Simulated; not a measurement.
**BeH+ (singlet): one geometry, many settings**

Aim: run BeH+ (singlet) at one geometry under a spread of methods and options, and see what each costs and gives.

The runs use an electronic-structure code, Gaussian basis; the settings change from run to run.

21 further runs of the same task are left out: 9 for a known fault of the program, 4 that didn't finish, 8 set aside as unsound or not needed.

### Step 1. The geometry

The geometry is a PBE0/def2-TZVP stationary point (not a proven minimum) of the parent state, kept for this charge and spin.

2 atoms, charge 1, spin multiplicity 1.

Atoms are counted from 1 here; the program's logs count them from 0.

Bond lengths: Be1–H2 1.356 Å.

As a file:

```xyz
2

Be    0.0000    0.0000    0.0000
H     0.0000    0.0000    1.3560
```

### Step 2. CCSDT(Q) on RHF/pcseg-2

in.yaml reads:

```yaml
crystal:
  periodic: [false, false, false]
  atoms:
    - {symbol: Be, position_ang: [0.000000, 0.000000, 0.000000]}
    - {symbol: H, position_ang: [0.000000, 0.000000, 1.356000]}
basis:
  gaussian: {orbitals: pcseg-2}
total_charge: 1
magnetization: {spin_polarized: false}
correlation: {method: ccsdt_q, electrons: valence}
```

Launch:

```bash
> dft run in.yaml --threads 1 --pin off --events-out ev --progress --plain --max-ram 2393MiB
```

Log:

```text
Functional definition: HF
  name "HF"
  cite "Fock, Z. Phys. 61, 126 (1930) doi:10.1007/BF01340294"
  parent pbe
  exchange = exact_x
  correlation = 0
396 factors; integrals over basis functions are off by at most 2.3e-7 eV
mean field evaluation 1: about -403.9175 eV, gradient 6.7e0 eV
mean field evaluation 2: about -403.9241 eV, gradient 6.7e0 eV
mean field evaluation 4: about -404.1101 eV, gradient 3.5e-1 eV
mean field evaluation 8: about -404.1110 eV, gradient 1.2e-3 eV
mean field evaluation 16: about -404.1081 eV, gradient 5.4e-1 eV
mean field -404.11099916 eV, -14.8508053029 hartree, gradient 1.4e-6 eV, S^2 0.000000; 0 other end points of the search recorded, 0 dependent functions left out
reference -404.11099916 eV, -14.8508053029 hartree; 2, 2 occupied and 27, 27 virtual orbitals, 396 factors
second order -0.80169163 eV of doubles, -0.00000000 eV of singles
cycle   1  -0.96056230 eV  change   -1.6e-1 eV  update   3.4e-2
cycle   2  -1.04293690 eV  change   -8.2e-2 eV  update   1.4e-2
cycle   3  -1.04597319 eV  change   -3.0e-3 eV  update   4.9e-3
cycle   4  -1.04743505 eV  change   -1.5e-3 eV  update   2.0e-3
cycle   5  -1.04727401 eV  change    1.6e-4 eV  update   5.1e-4
cycle   6  -1.04723291 eV  change    4.1e-5 eV  update   7.4e-5
cycle   7  -1.04725850 eV  change   -2.6e-5 eV  update   1.8e-5
cycle   8  -1.04725575 eV  change    2.8e-6 eV  update   2.7e-6
cycle   9  -1.04725520 eV  change    5.4e-7 eV  update   3.4e-7
cycle  10  -1.04725532 eV  change   -1.1e-7 eV  update   8.8e-8
perturbative correction -0.00001377 eV, -0.0000005060 hartree
Total energy: -405.15826825 eV, -14.8892917319 hartree
```

Run time: 0.3 s. Hardware: 1 thread of Intel Xeon Platinum 8488C, shared host.

From the report: correlation -1.0473 eV; T1 0.010; largest double amplitude 0.06.

### Step 3. CCSD(T) on RHF/def2-mTZVP

in.yaml reads:

```yaml
crystal:
  periodic: [false, false, false]
  atoms:
    - {symbol: Be, position_ang: [0.000000, 0.000000, 0.000000]}
    - {symbol: H, position_ang: [0.000000, 0.000000, 1.356000]}
basis:
  gaussian: {orbitals: def2-mTZVP}
total_charge: 1
magnetization: {spin_polarized: false}
hamiltonian: {pseudopotentials: {relativity: scalar}}
correlation: {method: ccsd_t, electrons: outside_noble_gas, diis_vectors: 2}
```

The command is unchanged.

Log (excerpt; [...] marks lines left out):

```text
Functional definition: HF
  name "HF"
  cite "Fock, Z. Phys. 61, 126 (1930) doi:10.1007/BF01340294"
  parent pbe
[...]
183 factors; integrals over basis functions are off by at most 1.6e-4 eV
[...]
mean field -404.06555231 eV, -14.8491351619 hartree, gradient 1.4e-6 eV, S^2 0.000000; 0 other end points of the search recorded, 0 dependent functions left out
1 core orbitals not correlated: weight in the atoms' cores, before any rotation towards them, 1.000 or more for the frozen orbitals, at most 0.000 for the correlated occupied ones
reference -404.06555231 eV, -14.8491351619 hartree; 1, 1 occupied and 12, 12 virtual orbitals, 183 factors
second order -0.44811926 eV of doubles, -0.00000000 eV of singles
cycle   1  -0.57328527 eV  change   -1.3e-1 eV  update   3.5e-2
[...]
cycle  10  -0.65873553 eV  change   -2.1e-6 eV  update   1.2e-6
perturbative correction -0.00000000 eV, -0.0000000000 hartree
Total energy: -404.72428784 eV, -14.8733432460 hartree
Relativity: scalar
```

It took 0.12 s on 1 thread of Intel Xeon Platinum 8488C, shared host.

From the report: correlation -0.6587 eV; T1 0.028; largest double amplitude 0.07.

### Step 4. CCSD on UHF/6-31G*

in.yaml reads:

```yaml
crystal:
  periodic: [false, false, false]
  atoms:
    - {symbol: Be, position_ang: [0.000000, 0.000000, 0.000000]}
    - {symbol: H, position_ang: [0.000000, 0.000000, 1.356000]}
basis:
  gaussian: {orbitals: "6-31G*"}
total_charge: 1
magnetization: {spin_polarized: true, initial_magnetization: 0}
correlation: {method: ccsd, electrons: outside_noble_gas}
accuracy: high
output: {forces: true}
```

Launched as before.

Log (excerpt; [...] marks lines left out):

```text
Functional definition: HF
  name "HF"
  cite "Fock, Z. Phys. 61, 126 (1930) doi:10.1007/BF01340294"
  parent pbe
[...]
279 factors; integrals over basis functions are off by at most 1.8e-9 eV
[...]
mean field -404.06075930 eV, -14.8489590222 hartree, gradient 8.1e-9 eV, S^2 0.000000; 0 other end points of the search recorded, 0 dependent functions left out
1 core orbitals not correlated: weight in the atoms' cores, before any rotation towards them, 1.000 or more for the frozen orbitals, at most 0.000 for the correlated occupied ones
reference -404.06075930 eV, -14.8489590222 hartree; 1, 1 occupied and 15, 15 virtual orbitals, 279 factors
second order -0.56016662 eV of doubles, -0.00000000 eV of singles
cycle   1  -0.70393384 eV  change   -1.4e-1 eV  update   3.5e-2
[...]
cycle  17  -0.79024382 eV  change  -1.7e-10 eV  update  2.5e-10
[...]
Total energy: -404.85100313 eV, -14.8779999471 hartree
Atom 0 at     0.000000     0.000000     0.000000 Å, force     0.000000    -0.000000     0.370657 eV/Å
Atom 1 at     0.000000     0.000000     1.356000 Å, force    -0.000000     0.000000    -0.370657 eV/Å
Dipole moment:    -0.000000     0.000000    -0.709742 e Å
```

Wall time 0.24 s (1 thread of Intel Xeon Platinum 8488C, shared host).

From the report: ⟨S²⟩ of the determinant 0.000 (pure singlet: 0.00); correlation -0.7902 eV; T1 0.025; largest double amplitude 0.07.

### Step 5. BCCD(T)/STO-3G

in.yaml reads:

```yaml
crystal:
  periodic: [false, false, false]
  atoms:
    - {symbol: Be, position_ang: [0.000000, 0.000000, 0.000000]}
    - {symbol: H, position_ang: [0.000000, 0.000000, 1.356000]}
basis:
  gaussian: {orbitals: STO-3G}
total_charge: 1
magnetization: {spin_polarized: false}
hamiltonian: {xc: {name: B3LYP}}
correlation: {method: bccd_t, electrons: all}
output: {forces: true}
```

The command is unchanged.

Log (excerpt; [...] marks lines left out):

```text
Functional definition: B3LYP
  name "B3LYP"
  cite "Stephens, Devlin, Chabalowski & Frisch, J. Phys. Chem. 98, 11623 (1994) doi:10.1021/j100096a001"
  cite "Becke, Phys. Rev. A 38, 3098 (1988) doi:10.1103/PhysRevA.38.3098"
  cite "Lee, Yang & Parr, Phys. Rev. B 37, 785 (1988) doi:10.1103/PhysRevB.37.785"
  cite "Vosko, Wilk & Nusair, Can. J. Phys. 58, 1200 (1980) doi:10.1139/p80-159"
[...]
68 factors; integrals over basis functions are off by at most 1.9e-3 eV
[...]
mean field -401.66136029 eV, -14.7607827350 hartree, gradient 3.2e-6 eV, S^2 0.000000; 0 other end points of the search recorded, 0 dependent functions left out
reference -399.01092090 eV, -14.6633808837 hartree; 2, 2 occupied and 4, 4 virtual orbitals, 68 factors
second order -0.40867593 eV of doubles, -0.01822515 eV of singles
cycle   1  -0.54479529 eV  change   -1.2e-1 eV  update   3.0e-2
[...]
cycle   7  -0.61249471 eV  change   -4.3e-6 eV  update   2.6e-6
perturbative correction -0.00032987 eV, -0.0000121223 hartree
[...]
Total energy: -399.62374547 eV, -14.6859017713 hartree
Atom 0 at     0.000000     0.000000     0.000000 Å, force     0.000000    -0.000000    -0.085721 eV/Å
Atom 1 at     0.000000     0.000000     1.356000 Å, force    -0.000000    -0.000000     0.085721 eV/Å
Dipole moment:    -0.000000     0.000000    -0.747999 e Å
```

Run time: 0.21 s. Hardware: 1 thread of Intel Xeon Platinum 8488C, shared host.

From the report: correlation -0.6128 eV; largest double amplitude 0.08.

### Step 6. CASCI(2,2)/aug-cc-pVDZ

in.yaml reads:

```yaml
crystal:
  periodic: [false, false, false]
  atoms:
    - {symbol: Be, position_ang: [0.000000, 0.000000, 0.000000]}
    - {symbol: H, position_ang: [0.000000, 0.000000, 1.356000]}
basis:
  gaussian: {orbitals: aug-cc-pVDZ, point_charges: [{charge: -0.50, position_ang: [2.828, -0.866, 0.633]}]}
total_charge: 1
correlation: {active_space: {window: {electrons: 2, orbitals: 2}, fixed_orbitals: true}}
output: {forces: true}
```

The command is unchanged.

Log:

```text
Functional definition: HF
  name "HF"
  cite "Fock, Z. Phys. 61, 126 (1930) doi:10.1007/BF01340294"
  parent pbe
  exchange = exact_x
  correlation = 0
293 factors; integrals over basis functions are off by at most 1.1e-3 eV
mean field evaluation 1: about -406.2312 eV, gradient 6.2e0 eV
mean field evaluation 2: about -406.2398 eV, gradient 6.2e0 eV
mean field evaluation 4: about -406.4150 eV, gradient 3.3e-1 eV
mean field evaluation 8: about -406.4160 eV, gradient 6.3e-4 eV
mean field -406.41603190 eV, -14.9355136935 hartree, gradient 6.7e-6 eV, S^2 0.000000; 0 other end points of the search recorded, 0 dependent functions left out
reference -406.41603190 eV, -14.9355136935 hartree; 2, 2 occupied and 30, 30 virtual orbitals, 293 factors
state -406.46400125 eV, -14.9372765348 hartree
the calculation of the forces begins
Total energy: -406.46400125 eV, -14.9372765348 hartree
Atom 0 at     0.000000     0.000000     0.000000 Å, force     0.993638    -0.304275     0.776398 eV/Å
Atom 1 at     0.000000     0.000000     1.356000 Å, force    -0.286683     0.087789    -0.480696 eV/Å
Dipole moment:     0.092009    -0.028175    -0.766122 e Å
```

Run time: 0.15 s. Hardware: 1 thread of Intel Xeon Platinum 8488C, shared host.

From the report: 4 determinants; active occupations 1.99, 0.01.

### Step 7. CCSDT(Q)/B on UHF/6-31++G**

in.yaml reads:

```yaml
crystal:
  periodic: [false, false, false]
  atoms:
    - {symbol: Be, position_ang: [0.000000, 0.000000, 0.000000]}
    - {symbol: H, position_ang: [0.000000, 0.000000, 1.356000]}
basis:
  gaussian: {orbitals: "6-31++G**"}
total_charge: 1
magnetization: {spin_polarized: true, initial_magnetization: 0}
correlation: {method: ccsdt_q_b, electrons: valence}
accuracy: high
```

Same command.

Log (excerpt; [...] marks lines left out):

```text
Functional definition: HF
  name "HF"
  cite "Fock, Z. Phys. 61, 126 (1930) doi:10.1007/BF01340294"
  parent pbe
[...]
409 factors; integrals over basis functions are off by at most 8.8e-9 eV
[...]
mean field -404.08132478 eV, -14.8497147896 hartree, gradient 2.9e-8 eV, S^2 0.000000; 0 other end points of the search recorded, 0 dependent functions left out
reference -404.08132478 eV, -14.8497147896 hartree; 2, 2 occupied and 23, 23 virtual orbitals, 409 factors
second order -0.77528786 eV of doubles, -0.00000000 eV of singles
cycle   1  -0.93063403 eV  change   -1.6e-1 eV  update   3.3e-2
[...]
cycle  16  -1.01260657 eV  change  -3.2e-10 eV  update  3.2e-10
perturbative correction -0.00002771 eV, -0.0000010184 hartree
Total energy: -405.09395906 eV, -14.8869284130 hartree
```

It took 1.4 s on 1 thread of Intel Xeon Platinum 8488C, shared host.

From the report: ⟨S²⟩ of the determinant 0.000 (pure singlet: 0.00); correlation -1.0126 eV; T1 0.013; largest double amplitude 0.06.

### Step 8. BCCD(T) on RHF/pcseg-2

in.yaml reads:

```yaml
crystal:
  periodic: [false, false, false]
  atoms:
    - {symbol: Be, position_ang: [0.000000, 0.000000, 0.000000]}
    - {symbol: H, position_ang: [0.000000, 0.000000, 1.356000]}
basis:
  gaussian: {orbitals: pcseg-2, point_charges: [{charge: -0.50, position_ang: [4.427, -0.478, -0.226]}]}
total_charge: 1
magnetization: {spin_polarized: false}
correlation: {method: bccd_t, electrons: outside_noble_gas}
accuracy: high
scf: {lower_state_search: full}
```

Launched as before.

Log (excerpt; [...] marks lines left out):

```text
Functional definition: HF
  name "HF"
  cite "Fock, Z. Phys. 61, 126 (1930) doi:10.1007/BF01340294"
  parent pbe
[...]
459 factors; integrals over basis functions are off by at most 2.6e-9 eV
[...]
mean field -405.74411442 eV, -14.9108211819 hartree, gradient 2.0e-8 eV, S^2 0.000000; 0 other end points of the search recorded, 0 dependent functions left out
1 core orbitals not correlated: weight in the atoms' cores, before any rotation towards them, 1.000 or more for the frozen orbitals, at most 0.000 for the correlated occupied ones
reference -405.74411442 eV, -14.9108211819 hartree; 1, 1 occupied and 27, 27 virtual orbitals, 459 factors
second order -0.76184813 eV of doubles, -0.00000000 eV of singles
cycle   1  -0.92089067 eV  change   -1.6e-1 eV  update   3.4e-2
[...]
cycle  21  -1.00538077 eV  change  -8.8e-11 eV  update  5.3e-11
perturbative correction 0.00000000 eV, 0.0000000000 hartree
Total energy: -406.74949519 eV, -14.9477682436 hartree
```

Run time: 0.21 s. Hardware: 1 thread of Intel Xeon Platinum 8488C, shared host.

From the report: correlation -1.0054 eV; largest double amplitude 0.06.

### Step 9. CCSDTQ/cc-pVDZ

in.yaml reads:

```yaml
crystal:
  periodic: [false, false, false]
  atoms:
    - {symbol: Be, position_ang: [0.000000, 0.000000, 0.000000]}
    - {symbol: H, position_ang: [0.000000, 0.000000, 1.356000]}
basis:
  gaussian: {orbitals: cc-pVDZ}
total_charge: 1
magnetization: {spin_polarized: false}
hamiltonian: {xc: {name: r2SCAN}}
correlation: {method: ccsdtq, electrons: valence}
output: {forces: true}
```

Launched as before.

Log (excerpt; [...] marks lines left out):

```text
Functional definition: r2SCAN
  name "r2SCAN"
  cite "Furness, Kaplan, Ning, Perdew & Sun, J. Phys. Chem. Lett. 11, 8208 (2020) doi:10.1021/acs.jpclett.0c02405"
  cite "Furness, Kaplan, Ning, Perdew & Sun, J. Phys. Chem. Lett. 11, 9248 (2020) doi:10.1021/acs.jpclett.0c03077"
  parent r2scan
[...]
313 factors; integrals over basis functions are off by at most 1.7e-7 eV
[...]
mean field -406.25704958 eV, -14.9296712013 hartree, gradient 3.2e-6 eV, S^2 0.000000; 0 other end points of the search recorded, 0 dependent functions left out
reference -404.05006543 eV, -14.8485660295 hartree; 2, 2 occupied and 17, 17 virtual orbitals, 313 factors
second order -0.71560030 eV of doubles, -0.01527685 eV of singles
cycle   1  -0.89861113 eV  change   -1.7e-1 eV  update   3.4e-2
[...]
cycle  10  -0.98259612 eV  change   -2.3e-8 eV  update   1.1e-7
[...]
Total energy: -405.03266155 eV, -14.8846757710 hartree
Atom 0 at     0.000000     0.000000     0.000000 Å, force    -0.000000    -0.000000     0.352048 eV/Å
Atom 1 at     0.000000     0.000000     1.356000 Å, force    -0.000000    -0.000000    -0.352048 eV/Å
Dipole moment:     0.000000    -0.000000    -0.740115 e Å
```

Wall time 1.7 s (1 thread of Intel Xeon Platinum 8488C, shared host).

From the report: correlation -0.9826 eV; T1 0.007; largest double amplitude 0.06. The orbitals are Kohn-Sham ones, so correlation energy and T1 don't compare with those on Hartree-Fock orbitals.

### Step 10. CCSD/def2-SVP

in.yaml reads:

```yaml
crystal:
  periodic: [false, false, false]
  atoms:
    - {symbol: Be, position_ang: [0.000000, 0.000000, 0.000000]}
    - {symbol: H, position_ang: [0.000000, 0.000000, 1.356000]}
basis:
  gaussian: {orbitals: def2-SVP}
total_charge: 1
magnetization: {spin_polarized: true, initial_magnetization: 0}
hamiltonian: {xc: {name: B3LYP}}
correlation: {method: ccsd, electrons: all, diis_vectors: 2}
```

Launched as before.

Log (excerpt; [...] marks lines left out):

```text
Functional definition: B3LYP
  name "B3LYP"
  cite "Stephens, Devlin, Chabalowski & Frisch, J. Phys. Chem. 98, 11623 (1994) doi:10.1021/j100096a001"
  cite "Becke, Phys. Rev. A 38, 3098 (1988) doi:10.1103/PhysRevA.38.3098"
  cite "Lee, Yang & Parr, Phys. Rev. B 37, 785 (1988) doi:10.1103/PhysRevB.37.785"
  cite "Vosko, Wilk & Nusair, Can. J. Phys. 58, 1200 (1980) doi:10.1139/p80-159"
[...]
179 factors; integrals over basis functions are off by at most 5.6e-4 eV
[...]
mean field -406.42865367 eV, -14.9359775353 hartree, gradient 8.9e-7 eV, S^2 0.000000; 0 other end points of the search recorded, 0 dependent functions left out
reference -403.64470815 eV, -14.8336694241 hartree; 2, 2 occupied and 12, 12 virtual orbitals, 179 factors
second order -0.63362226 eV of doubles, -0.02591656 eV of singles
cycle   1  -0.80072875 eV  change   -1.4e-1 eV  update   3.0e-2
[...]
cycle  10  -0.86505194 eV  change   -1.4e-6 eV  update   1.0e-6
Total energy: -404.50976009 eV, -14.8654594966 hartree
```

It took 0.27 s on 1 thread of Intel Xeon Platinum 8488C, shared host.

From the report: ⟨S²⟩ of the determinant 0.000 (pure singlet: 0.00); correlation -0.8651 eV; T1 0.009; largest double amplitude 0.06. The orbitals are Kohn-Sham ones, so correlation energy and T1 don't compare with those on Hartree-Fock orbitals.

### Step 11. All runs side by side

| level | correlated | functions | energy (eV) | time |
| --- | --- | --- | --- | --- |
| CCSDT(Q) on RHF/pcseg-2 | valence | 29 | -405.1583 | 0.3 s |
| CCSD(T) on RHF/def2-mTZVP (relativity set) | outside noble gas | 14 | -404.7243 | 0.12 s |
| CCSD on UHF/6-31G* | outside noble gas | 17 | -404.8510 | 0.24 s |
| BCCD(T)/STO-3G (on B3LYP orbitals) | all | 6 | -399.6237 | 0.21 s |
| CASCI(2,2)/aug-cc-pVDZ (beside a point charge) |  | 32 | -406.4640 | 0.15 s |
| CCSDT(Q)/B on UHF/6-31++G** | valence | 25 | -405.0940 | 1.4 s |
| BCCD(T) on RHF/pcseg-2 (beside a point charge) | outside noble gas | 29 | -406.7495 | 0.21 s |
| CCSDTQ/cc-pVDZ (on r2SCAN orbitals) | valence | 19 | -405.0327 | 1.7 s |
| CCSD/def2-SVP (on B3LYP orbitals) | all | 14 | -404.5098 | 0.27 s |

### Step 12. Results

| quantity | value |
| --- | --- |
| runs | 9 |
| quickest | CCSD(T) on RHF/def2-mTZVP (relativity set), 0.12 s |
| slowest | CCSDTQ/cc-pVDZ (on r2SCAN orbitals), 1.7 s |

What this shows: Total energies in different bases, with other cores or another treatment of relativity can't be set against each other. CCSDTQ/cc-pVDZ (on r2SCAN orbitals) took 14 times as long as CCSD(T) on RHF/def2-mTZVP (relativity set); the jobs differ in more than the method.
